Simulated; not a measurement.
**AlO2 (quartet): PBE, revPBE, r2SCAN, PBE0, B3LYP over vertical spin and charge gaps and displaced geometries, cc-pVDZ**

How well do these functionals follow the top wave-function level for AlO2 (quartet) over vertical spin and charge gaps and displaced geometries?

The runs use an electronic-structure code, Gaussian basis; cc-pVDZ, all electrons in the functionals.

The runs, in order: PBE, revPBE, r2SCAN, PBE0, B3LYP, at charge 0, quartet; charge 0, doublet; charge 0, sextet; charge 1, triplet; charge 1, quintet; displaced geometry v1; displaced geometry v2 (not every functional at every point).

41 further runs of the same task are left out: 16 for a known fault of the program, 14 that didn't finish, 11 set aside as unsound or not needed. Runs told in other sessions of the task aren't counted.

**1. The system**

The geometry is a PBE0/def2-TZVP stationary point (not a proven minimum).

3 atoms, charge 0, spin multiplicity 4.

Atoms are counted from 1 here; the program's logs count them from 0.

Bond lengths: Al1–O2 1.756 Å, Al1–O3 1.756 Å. Angles: O2–Al1–O3 110.8°.

No dispersion term is added. B3LYP takes the VWN-RPA correlation.

The geometry shown and the zero of energy belong to the point charge 0, quartet. The yardstick, UCCSDT(Q), and other wave-function levels (R restricted, U unrestricted, valence and pair active spaces) come from earlier runs.

**2. PBE, charge 0, quartet**

Contents of in.yaml:

```yaml
crystal:
  periodic: [false, false, false]
  atoms:
    - {symbol: Al, position_ang: [0.000000, -0.540753, 0.000000]}
    - {symbol: O, position_ang: [0.000000, 0.455965, -1.445843]}
    - {symbol: O, position_ang: [0.000000, 0.455965, 1.445843]}
basis:
  gaussian: {orbitals: cc-pVDZ}
magnetization: {spin_polarized: true, initial_magnetization: 3}
hamiltonian: {xc: {name: PBE}}
output: {orbitals: {seedname: orbitals}}
```

Run with:

```
dft run in.yaml --threads 1 --pin off --events-out ev --progress --plain --max-ram 2393MiB
```

The program printed, cut to the lines that bear on the results:

```text
Functional definition: PBE
  name "PBE"
  cite "Perdew, Burke & Ernzerhof, Phys. Rev. Lett. 77, 3865 (1996) doi:10.1103/PhysRevLett.77.3865"
  parent pbe
[...]
523 factors; their error is unknown
[...]
mean field -10679.49693151 eV, -392.4642734101 hartree, gradient 8.1e-6 eV, S^2 3.766442; 20 other end points of the search recorded, 0 dependent functions left out
reference -10679.49696584 eV, -392.4642746716 hartree; 16, 13 occupied and 30, 33 virtual orbitals, 523 factors
Total energy: -10679.49696584 eV, -392.4642746716 hartree
```

It took 11 s on 1 thread of Arm Neoverse V1, shared host.

From the report: ⟨S²⟩ of the determinant 3.766 (pure quartet: 3.75).

**3. PBE, charge 0, doublet**

in.yaml: that of step 2 with these lines changed.

```diff
@@ -8,3 +8,3 @@
   gaussian: {orbitals: cc-pVDZ}
-magnetization: {spin_polarized: true, initial_magnetization: 3}
+magnetization: {spin_polarized: true, initial_magnetization: 1}
 hamiltonian: {xc: {name: PBE}}
```

Same command.

The program printed, cut to the lines that bear on the results:

```text
Functional definition: PBE
  name "PBE"
  cite "Perdew, Burke & Ernzerhof, Phys. Rev. Lett. 77, 3865 (1996) doi:10.1103/PhysRevLett.77.3865"
  parent pbe
[...]
523 factors; their error is unknown
[...]
mean field -10680.63678278 eV, -392.5061621717 hartree, gradient 4.4e-6 eV, S^2 0.823799; 17 other end points of the search recorded, 0 dependent functions left out
reference -10680.63681708 eV, -392.5061634322 hartree; 15, 14 occupied and 31, 32 virtual orbitals, 523 factors
Total energy: -10680.63681708 eV, -392.5061634322 hartree
```

It took 10 s on 1 thread of Arm Neoverse V1, shared host.

From the report: ⟨S²⟩ of the determinant 0.824 (pure doublet: 0.75).

From charge 0, quartet: -1139.9 meV.

**4. PBE, charge 0, sextet**

in.yaml: that of step 3 with these lines changed.

```diff
@@ -8,3 +8,3 @@
   gaussian: {orbitals: cc-pVDZ}
-magnetization: {spin_polarized: true, initial_magnetization: 1}
+magnetization: {spin_polarized: true, initial_magnetization: 5}
 hamiltonian: {xc: {name: PBE}}
```

Launched as before.

The program printed, cut to the lines that bear on the results:

```text
Functional definition: PBE
  name "PBE"
  cite "Perdew, Burke & Ernzerhof, Phys. Rev. Lett. 77, 3865 (1996) doi:10.1103/PhysRevLett.77.3865"
  parent pbe
[...]
523 factors; their error is unknown
[...]
mean field -10673.99186769 eV, -392.2619660459 hartree, gradient 1.2e-5 eV, S^2 8.757047; 15 other end points of the search recorded, 0 dependent functions left out
reference -10673.99190633 eV, -392.2619674660 hartree; 17, 12 occupied and 29, 34 virtual orbitals, 523 factors
Total energy: -10673.99190633 eV, -392.2619674660 hartree
```

Run time: 9.5 s. Hardware: 1 thread of Arm Neoverse V1, shared host.

From the report: ⟨S²⟩ of the determinant 8.757 (pure sextet: 8.75).

From charge 0, quartet: +5505.1 meV.

**5. PBE, charge 1, triplet**

in.yaml: that of step 4 with these lines changed.

```diff
@@ -8,3 +8,4 @@
   gaussian: {orbitals: cc-pVDZ}
-magnetization: {spin_polarized: true, initial_magnetization: 5}
+total_charge: 1
+magnetization: {spin_polarized: true, initial_magnetization: 2}
 hamiltonian: {xc: {name: PBE}}
```

Launched as before.

The program printed, cut to the lines that bear on the results:

```text
Functional definition: PBE
  name "PBE"
  cite "Perdew, Burke & Ernzerhof, Phys. Rev. Lett. 77, 3865 (1996) doi:10.1103/PhysRevLett.77.3865"
  parent pbe
[...]
523 factors; their error is unknown
[...]
mean field -10670.47824844 eV, -392.1328429201 hartree, gradient 5.9e-6 eV, S^2 2.050316; 18 other end points of the search recorded, 0 dependent functions left out
reference -10670.47828369 eV, -392.1328442155 hartree; 15, 13 occupied and 31, 33 virtual orbitals, 523 factors
Total energy: -10670.47828369 eV, -392.1328442155 hartree
```

Run time: 11 s. Hardware: 1 thread of Arm Neoverse V1, shared host.

From the report: ⟨S²⟩ of the determinant 2.050 (pure triplet: 2.00).

From charge 0, quartet: +9018.7 meV.

**6. PBE, charge 1, quintet**

in.yaml: that of step 5 with these lines changed.

```diff
@@ -9,3 +9,3 @@
 total_charge: 1
-magnetization: {spin_polarized: true, initial_magnetization: 2}
+magnetization: {spin_polarized: true, initial_magnetization: 4}
 hamiltonian: {xc: {name: PBE}}
```

Launched as before.

The program printed, cut to the lines that bear on the results:

```text
Functional definition: PBE
  name "PBE"
  cite "Perdew, Burke & Ernzerhof, Phys. Rev. Lett. 77, 3865 (1996) doi:10.1103/PhysRevLett.77.3865"
  parent pbe
[...]
523 factors; their error is unknown
[...]
mean field -10668.16101875 eV, -392.0476862997 hartree, gradient 7.5e-6 eV, S^2 6.008038; 19 other end points of the search recorded, 0 dependent functions left out
reference -10668.16105403 eV, -392.0476875962 hartree; 16, 12 occupied and 30, 34 virtual orbitals, 523 factors
Total energy: -10668.16105403 eV, -392.0476875962 hartree
```

It took 10 s on 1 thread of Arm Neoverse V1, shared host.

From the report: ⟨S²⟩ of the determinant 6.008 (pure quintet: 6.00).

From charge 0, quartet: +11335.9 meV.

**7. PBE, displaced geometry v1**

Contents of in.yaml:

```yaml
crystal:
  periodic: [false, false, false]
  atoms:
    - {symbol: Al, position_ang: [-0.012559, -0.548084, 0.017610]}
    - {symbol: O, position_ang: [-0.013392, 0.432492, -1.439386]}
    - {symbol: O, position_ang: [0.034572, 0.491802, 1.409687]}
basis:
  gaussian: {orbitals: cc-pVDZ}
magnetization: {spin_polarized: true, initial_magnetization: 3}
hamiltonian: {xc: {name: PBE}}
output: {orbitals: {seedname: orbitals}}
```

Same command.

The program printed, cut to the lines that bear on the results:

```text
Functional definition: PBE
  name "PBE"
  cite "Perdew, Burke & Ernzerhof, Phys. Rev. Lett. 77, 3865 (1996) doi:10.1103/PhysRevLett.77.3865"
  parent pbe
[...]
523 factors; their error is unknown
[...]
mean field -10679.49945817 eV, -392.4643662631 hartree, gradient 2.1e-6 eV, S^2 3.766114; 14 other end points of the search recorded, 0 dependent functions left out
reference -10679.49949245 eV, -392.4643675229 hartree; 16, 13 occupied and 30, 33 virtual orbitals, 523 factors
Total energy: -10679.49949245 eV, -392.4643675229 hartree
```

Wall time 9.5 s (1 thread of Arm Neoverse V1, shared host).

From the report: ⟨S²⟩ of the determinant 3.766 (pure quartet: 3.75).

From charge 0, quartet: -2.5 meV.

**8. PBE, displaced geometry v2**

Contents of in.yaml:

```yaml
crystal:
  periodic: [false, false, false]
  atoms:
    - {symbol: Al, position_ang: [0.068665, -0.536500, -0.004071]}
    - {symbol: O, position_ang: [-0.096209, 0.468591, -1.438320]}
    - {symbol: O, position_ang: [-0.019589, 0.436168, 1.445186]}
basis:
  gaussian: {orbitals: cc-pVDZ}
magnetization: {spin_polarized: true, initial_magnetization: 3}
hamiltonian: {xc: {name: PBE}}
output: {orbitals: {seedname: orbitals}}
```

The command is unchanged.

The program printed, cut to the lines that bear on the results:

```text
Functional definition: PBE
  name "PBE"
  cite "Perdew, Burke & Ernzerhof, Phys. Rev. Lett. 77, 3865 (1996) doi:10.1103/PhysRevLett.77.3865"
  parent pbe
[...]
523 factors; their error is unknown
[...]
mean field -10679.49376713 eV, -392.4641571212 hartree, gradient 2.9e-6 eV, S^2 3.766335; 14 other end points of the search recorded, 0 dependent functions left out
reference -10679.49380145 eV, -392.4641583826 hartree; 16, 13 occupied and 30, 33 virtual orbitals, 523 factors
Total energy: -10679.49380145 eV, -392.4641583826 hartree
```

It took 11 s on 1 thread of Arm Neoverse V1, shared host.

From the report: ⟨S²⟩ of the determinant 3.766 (pure quartet: 3.75).

From charge 0, quartet: +3.2 meV.

**9. revPBE, charge 0, quartet**

Contents of in.yaml:

```yaml
crystal:
  periodic: [false, false, false]
  atoms:
    - {symbol: Al, position_ang: [0.000000, -0.540753, 0.000000]}
    - {symbol: O, position_ang: [0.000000, 0.455965, -1.445843]}
    - {symbol: O, position_ang: [0.000000, 0.455965, 1.445843]}
basis:
  gaussian: {orbitals: cc-pVDZ}
magnetization: {spin_polarized: true, initial_magnetization: 3}
hamiltonian: {xc: {name: revPBE}}
```

Launched as before.

The program printed, cut to the lines that bear on the results:

```text
Functional definition: revPBE
  name "revPBE"
  cite "Zhang & Yang, Phys. Rev. Lett. 80, 890 (1998) doi:10.1103/PhysRevLett.80.890"
  cite "Perdew, Burke & Ernzerhof, Phys. Rev. Lett. 77, 3865 (1996) doi:10.1103/PhysRevLett.77.3865"
[...]
523 factors; their error is unknown
[...]
mean field -10684.77502574 eV, -392.6582397953 hartree, gradient 2.7e-6 eV, S^2 3.767526; 22 other end points of the search recorded, 0 dependent functions left out
reference -10684.77506845 eV, -392.6582413648 hartree; 16, 13 occupied and 30, 33 virtual orbitals, 523 factors
Total energy: -10684.77506845 eV, -392.6582413648 hartree
```

Run time: 14 s. Hardware: 1 thread of Arm Neoverse V1, shared host.

From the report: ⟨S²⟩ of the determinant 3.768 (pure quartet: 3.75).

**10. revPBE, charge 0, doublet**

in.yaml: that of step 9 with these lines changed.

```diff
@@ -8,3 +8,3 @@
   gaussian: {orbitals: cc-pVDZ}
-magnetization: {spin_polarized: true, initial_magnetization: 3}
+magnetization: {spin_polarized: true, initial_magnetization: 1}
 hamiltonian: {xc: {name: revPBE}}
```

Same command.

The program printed, cut to the lines that bear on the results:

```text
Functional definition: revPBE
  name "revPBE"
  cite "Zhang & Yang, Phys. Rev. Lett. 80, 890 (1998) doi:10.1103/PhysRevLett.80.890"
  cite "Perdew, Burke & Ernzerhof, Phys. Rev. Lett. 77, 3865 (1996) doi:10.1103/PhysRevLett.77.3865"
[...]
523 factors; their error is unknown
[...]
mean field -10685.88548078 eV, -392.6990482652 hartree, gradient 1.0e-5 eV, S^2 0.842654; 15 other end points of the search recorded, 0 dependent functions left out
reference -10685.88552341 eV, -392.6990498320 hartree; 15, 14 occupied and 31, 32 virtual orbitals, 523 factors
Total energy: -10685.88552341 eV, -392.6990498320 hartree
```

Wall time 9 s (1 thread of Arm Neoverse V1, shared host).

From the report: ⟨S²⟩ of the determinant 0.843 (pure doublet: 0.75).

From charge 0, quartet: -1110.5 meV.

**11. revPBE, charge 0, sextet**

in.yaml: that of step 10 with these lines changed.

```diff
@@ -8,3 +8,3 @@
   gaussian: {orbitals: cc-pVDZ}
-magnetization: {spin_polarized: true, initial_magnetization: 1}
+magnetization: {spin_polarized: true, initial_magnetization: 5}
 hamiltonian: {xc: {name: revPBE}}
```

Launched as before.

The program printed, cut to the lines that bear on the results:

```text
Functional definition: revPBE
  name "revPBE"
  cite "Zhang & Yang, Phys. Rev. Lett. 80, 890 (1998) doi:10.1103/PhysRevLett.80.890"
  cite "Perdew, Burke & Ernzerhof, Phys. Rev. Lett. 77, 3865 (1996) doi:10.1103/PhysRevLett.77.3865"
[...]
523 factors; their error is unknown
[...]
mean field -10679.37054274 eV, -392.4596287085 hartree, gradient 3.7e-6 eV, S^2 8.757614; 14 other end points of the search recorded, 0 dependent functions left out
reference -10679.37059077 eV, -392.4596304732 hartree; 17, 12 occupied and 29, 34 virtual orbitals, 523 factors
Total energy: -10679.37059077 eV, -392.4596304732 hartree
```

Run time: 8 s. Hardware: 1 thread of Arm Neoverse V1, shared host.

From the report: ⟨S²⟩ of the determinant 8.758 (pure sextet: 8.75).

From charge 0, quartet: +5404.5 meV.

**12. revPBE, displaced geometry v2**

Contents of in.yaml:

```yaml
crystal:
  periodic: [false, false, false]
  atoms:
    - {symbol: Al, position_ang: [0.068665, -0.536500, -0.004071]}
    - {symbol: O, position_ang: [-0.096209, 0.468591, -1.438320]}
    - {symbol: O, position_ang: [-0.019589, 0.436168, 1.445186]}
basis:
  gaussian: {orbitals: cc-pVDZ}
magnetization: {spin_polarized: true, initial_magnetization: 3}
hamiltonian: {xc: {name: revPBE}}
```

Same command.

The program printed, cut to the lines that bear on the results:

```text
Functional definition: revPBE
  name "revPBE"
  cite "Zhang & Yang, Phys. Rev. Lett. 80, 890 (1998) doi:10.1103/PhysRevLett.80.890"
  cite "Perdew, Burke & Ernzerhof, Phys. Rev. Lett. 77, 3865 (1996) doi:10.1103/PhysRevLett.77.3865"
[...]
523 factors; their error is unknown
[...]
mean field -10684.77085360 eV, -392.6580864719 hartree, gradient 2.9e-6 eV, S^2 3.767719; 16 other end points of the search recorded, 0 dependent functions left out
reference -10684.77089630 eV, -392.6580880413 hartree; 16, 13 occupied and 30, 33 virtual orbitals, 523 factors
Total energy: -10684.77089630 eV, -392.6580880413 hartree
```

Wall time 18 s (1 thread of Arm Neoverse V1, shared host).

From the report: ⟨S²⟩ of the determinant 3.768 (pure quartet: 3.75).

From charge 0, quartet: +4.2 meV.

**13. r2SCAN, charge 0, quartet**

Contents of in.yaml:

```yaml
crystal:
  periodic: [false, false, false]
  atoms:
    - {symbol: Al, position_ang: [0.000000, -0.540753, 0.000000]}
    - {symbol: O, position_ang: [0.000000, 0.455965, -1.445843]}
    - {symbol: O, position_ang: [0.000000, 0.455965, 1.445843]}
basis:
  gaussian: {orbitals: cc-pVDZ}
magnetization: {spin_polarized: true, initial_magnetization: 3}
hamiltonian: {xc: {name: r2SCAN}}
```

Same command.

The program printed, cut to the lines that bear on the results:

```text
Functional definition: r2SCAN
  name "r2SCAN"
  cite "Furness, Kaplan, Ning, Perdew & Sun, J. Phys. Chem. Lett. 11, 8208 (2020) doi:10.1021/acs.jpclett.0c02405"
  cite "Furness, Kaplan, Ning, Perdew & Sun, J. Phys. Chem. Lett. 11, 9248 (2020) doi:10.1021/acs.jpclett.0c03077"
  parent r2scan
[...]
523 factors; their error is unknown
[...]
mean field -10684.81282411 eV, -392.6596288596 hartree, gradient 3.0e-7 eV, S^2 3.762616; 17 other end points of the search recorded, 0 dependent functions left out
reference -10684.81283815 eV, -392.6596293756 hartree; 16, 13 occupied and 30, 33 virtual orbitals, 523 factors
Total energy: -10684.81283815 eV, -392.6596293756 hartree
```

Wall time 39 s (1 thread of Arm Neoverse V1, shared host).

From the report: ⟨S²⟩ of the determinant 3.763 (pure quartet: 3.75).

**14. r2SCAN, charge 0, doublet**

in.yaml: that of step 13 with these lines changed.

```diff
@@ -8,3 +8,4 @@
   gaussian: {orbitals: cc-pVDZ}
-magnetization: {spin_polarized: true, initial_magnetization: 3}
+magnetization: {spin_polarized: true, initial_magnetization: 1}
 hamiltonian: {xc: {name: r2SCAN}}
+output: {forces: true}
```

Launched as before.

The program printed:

```text
Functional definition: r2SCAN
  name "r2SCAN"
  cite "Furness, Kaplan, Ning, Perdew & Sun, J. Phys. Chem. Lett. 11, 8208 (2020) doi:10.1021/acs.jpclett.0c02405"
  cite "Furness, Kaplan, Ning, Perdew & Sun, J. Phys. Chem. Lett. 11, 9248 (2020) doi:10.1021/acs.jpclett.0c03077"
  parent r2scan
  parameter k0 = 0.174
  parameter k1 = 0.065
  parameter a1 = 4.9479
  exchange = r2scan_x(k0 = k0, k1 = k1, a1 = a1)
  correlation = r2scan_c
523 factors; their error is unknown
mean field evaluation 1: about -10674.4476 eV, gradient 4.8e1 eV
mean field evaluation 2: about -10560.7767 eV, gradient 1.5e2 eV
mean field evaluation 4: about -10684.4625 eV, gradient 1.4e1 eV
mean field evaluation 8: about -10685.6637 eV, gradient 9.1e-1 eV
mean field evaluation 16: about -10685.6468 eV, gradient 2.2e-3 eV
mean field evaluation 32: about -10683.7530 eV, gradient 8.1e0 eV
mean field evaluation 64: about -10684.4131 eV, gradient 8.5e-1 eV
mean field evaluation 96: about -10685.4624 eV, gradient 1.8e0 eV
mean field evaluation 128: about -10685.6387 eV, gradient 8.1e-1 eV
mean field -10685.64682082 eV, -392.6902776735 hartree, gradient 3.5e-6 eV, S^2 1.116302; 13 other end points of the search recorded, 0 dependent functions left out
the calculation of the forces begins
reference -10685.64683547 eV, -392.6902782121 hartree; 15, 14 occupied and 31, 32 virtual orbitals, 523 factors
Total energy: -10685.64683547 eV, -392.6902782121 hartree
Atom 0 at     0.000000    -0.540753     0.000000 Å, force     0.000000     2.294169     0.000000 eV/Å
Atom 1 at     0.000000     0.455965    -1.445843 Å, force    -0.000000    -1.147085     0.508676 eV/Å
Atom 2 at     0.000000     0.455965     1.445843 Å, force    -0.000000    -1.147085    -0.508676 eV/Å
Dipole moment:    -0.000000    -0.838884     0.000000 e Å
```

Run time: 23 s. Hardware: 1 thread of Arm Neoverse V1, shared host.

From the report: ⟨S²⟩ of the determinant 1.116 (pure doublet: 0.75).

From charge 0, quartet: -834.0 meV.

**15. r2SCAN, charge 0, sextet**

in.yaml: that of step 14 with these lines changed.

```diff
@@ -8,4 +8,3 @@
   gaussian: {orbitals: cc-pVDZ}
-magnetization: {spin_polarized: true, initial_magnetization: 1}
+magnetization: {spin_polarized: true, initial_magnetization: 5}
 hamiltonian: {xc: {name: r2SCAN}}
-output: {forces: true}
```

Same command.

The program printed, cut to the lines that bear on the results:

```text
Functional definition: r2SCAN
  name "r2SCAN"
  cite "Furness, Kaplan, Ning, Perdew & Sun, J. Phys. Chem. Lett. 11, 8208 (2020) doi:10.1021/acs.jpclett.0c02405"
  cite "Furness, Kaplan, Ning, Perdew & Sun, J. Phys. Chem. Lett. 11, 9248 (2020) doi:10.1021/acs.jpclett.0c03077"
  parent r2scan
[...]
523 factors; their error is unknown
[...]
mean field -10679.47763162 eV, -392.4635641521 hartree, gradient 3.4e-6 eV, S^2 8.765943; 10 other end points of the search recorded, 0 dependent functions left out
reference -10679.47764592 eV, -392.4635646774 hartree; 17, 12 occupied and 29, 34 virtual orbitals, 523 factors
Total energy: -10679.47764592 eV, -392.4635646774 hartree
```

It took 16 s on 1 thread of Arm Neoverse V1, shared host.

From the report: ⟨S²⟩ of the determinant 8.766 (pure sextet: 8.75).

From charge 0, quartet: +5335.2 meV.

**16. r2SCAN, charge 1, triplet**

in.yaml: that of step 15 with these lines changed.

```diff
@@ -8,3 +8,5 @@
   gaussian: {orbitals: cc-pVDZ}
-magnetization: {spin_polarized: true, initial_magnetization: 5}
+total_charge: 1
+magnetization: {spin_polarized: true, initial_magnetization: 2}
 hamiltonian: {xc: {name: r2SCAN}}
+output: {forces: true}
```

Same command.

The program printed:

```text
Functional definition: r2SCAN
  name "r2SCAN"
  cite "Furness, Kaplan, Ning, Perdew & Sun, J. Phys. Chem. Lett. 11, 8208 (2020) doi:10.1021/acs.jpclett.0c02405"
  cite "Furness, Kaplan, Ning, Perdew & Sun, J. Phys. Chem. Lett. 11, 9248 (2020) doi:10.1021/acs.jpclett.0c03077"
  parent r2scan
  parameter k0 = 0.174
  parameter k1 = 0.065
  parameter a1 = 4.9479
  exchange = r2scan_x(k0 = k0, k1 = k1, a1 = a1)
  correlation = r2scan_c
523 factors; their error is unknown
mean field evaluation 1: about -10660.1219 eV, gradient 5.8e1 eV
mean field evaluation 2: about -10555.7390 eV, gradient 1.4e2 eV
mean field evaluation 4: about -10674.9535 eV, gradient 8.5e0 eV
mean field evaluation 8: about -10675.3278 eV, gradient 1.3e-1 eV
mean field evaluation 16: about -10675.2903 eV, gradient 7.6e-3 eV
mean field evaluation 32: about -10675.5269 eV, gradient 9.9e-1 eV
mean field evaluation 64: about -10675.5413 eV, gradient 1.5e-6 eV
mean field evaluation 96: about -10675.1262 eV, gradient 3.7e-5 eV
mean field evaluation 128: about -10675.5008 eV, gradient 1.3e0 eV
mean field evaluation 160: about -10675.1372 eV, gradient 4.9e-1 eV
mean field evaluation 192: about -10675.5411 eV, gradient 1.2e-2 eV
mean field evaluation 224: about -10675.5391 eV, gradient 1.2e-1 eV
mean field evaluation 256: about -10675.5402 eV, gradient 4.9e-2 eV
mean field -10675.54131376 eV, -392.3189071389 hartree, gradient 1.7e-9 eV, S^2 2.058321; 19 other end points of the search recorded, 0 dependent functions left out
the calculation of the forces begins
reference -10675.54132842 eV, -392.3189076776 hartree; 15, 13 occupied and 31, 33 virtual orbitals, 523 factors
Total energy: -10675.54132842 eV, -392.3189076776 hartree
Atom 0 at     0.000000    -0.540753     0.000000 Å, force     0.000000     0.914837     0.000000 eV/Å
Atom 1 at     0.000000     0.455965    -1.445843 Å, force    -0.000000    -0.457418    -0.299645 eV/Å
Atom 2 at     0.000000     0.455965     1.445843 Å, force    -0.000000    -0.457418     0.299645 eV/Å
Dipole moment:    -0.000000    -1.156107    -0.000000 e Å
```

It took 83 s on 1 thread of Arm Neoverse V1, shared host.

From the report: ⟨S²⟩ of the determinant 2.058 (pure triplet: 2.00).

From charge 0, quartet: +9271.5 meV.

(Continued in part 2 of 3.)
